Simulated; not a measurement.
**Computed properties of LiTaO3**

LiTaO3:
```yaml
crystal:
  lattice:
    - [2.59535, 1.49842, 4.63812]
    - [-2.59535, 1.49842, 4.63812]
    - [0.00000, -2.99685, 4.63812]
  atoms:
    - { symbol: Li, position: [0.28170, 0.28170, 0.28170] }
    - { symbol: Li, position: [0.78170, 0.78170, 0.78170] }
    - { symbol: Ta, position: [0.99965, 0.99965, 0.99965] }
    - { symbol: Ta, position: [0.49965, 0.49965, 0.49965] }
    - { symbol: O, position: [0.61855, 0.22638, 0.86190] }
    - { symbol: O, position: [0.22638, 0.86190, 0.61855] }
    - { symbol: O, position: [0.86190, 0.61855, 0.22638] }
    - { symbol: O, position: [0.11855, 0.36190, 0.72638] }
    - { symbol: O, position: [0.72638, 0.11855, 0.36190] }
    - { symbol: O, position: [0.36190, 0.72638, 0.11855] }
```

Space group R3c (No. 161); conventional cell a = 5.1907 Å, b = 5.1907 Å, c = 13.9143 Å, α = 90.00°, β = 90.00°, γ = 120.00°.

Method: DFT-PBE with PAW potentials. The cell and atoms are relaxed at this level. Other levels are named where they apply.

### Cell and energy

* **Volume per atom**: 10.82 Å³
* **Density**: 7.24 g/cm³
* **Formation energy from the elements (no fitted shifts)**: -2.70 eV/atom

### Electronic structure

- Band gap = 3.79 eV (smallest direct gap 3.82 eV)
- Valence-band maximum = off the standard path, at k = (0.146, 0.146, 0.177) in fractions of the reciprocal vectors
- Conduction-band minimum = at Γ
- Electron effective mass, band 1 of 2 at the edge = 2.5 along x, 0.62 along z (mₑ)
- Electron effective mass, band 2 of 2 at the edge = 1.1 along x, 0.62 along z (mₑ)
- Hole effective mass = 1.5, 2.7, 10.0 mₑ (principal values)
- Gap with spin–orbit coupling = 3.67 eV

### Mechanics

- Bulk modulus (Birch–Murnaghan fit) = 113 GPa
- Pressure derivative B′ = 6.2

Measured values beside these (the calculation is for a static lattice, so differences also hold thermal and zero-point effects unless the basis says static lattice):

```tsv
quantity	measured	PBE	basis and source
gap (eV)	3.93	3.79 (3.67 with spin–orbit coupling)	experimental column, as cited; temperature not stated; as given in arXiv:1204.4024
ΔH_f (eV/atom)	-2.94	-2.70	room temperature; 298 K; as given in Amanda Wang, Ryan Kingsbury, Matthew McDermott et al., Scientific Reports (2021), doi:10.1038/s41598-021-94550-5
```

Symmetry was held in the PBE relaxation. The run is not spin-polarised. The references are the lowest solids computed at this level, not always the standard phases (solids in place of the gases). Spin–orbit coupling is left out wherever it is not named.

Potentials: the earlier of the program's two PAW sets.
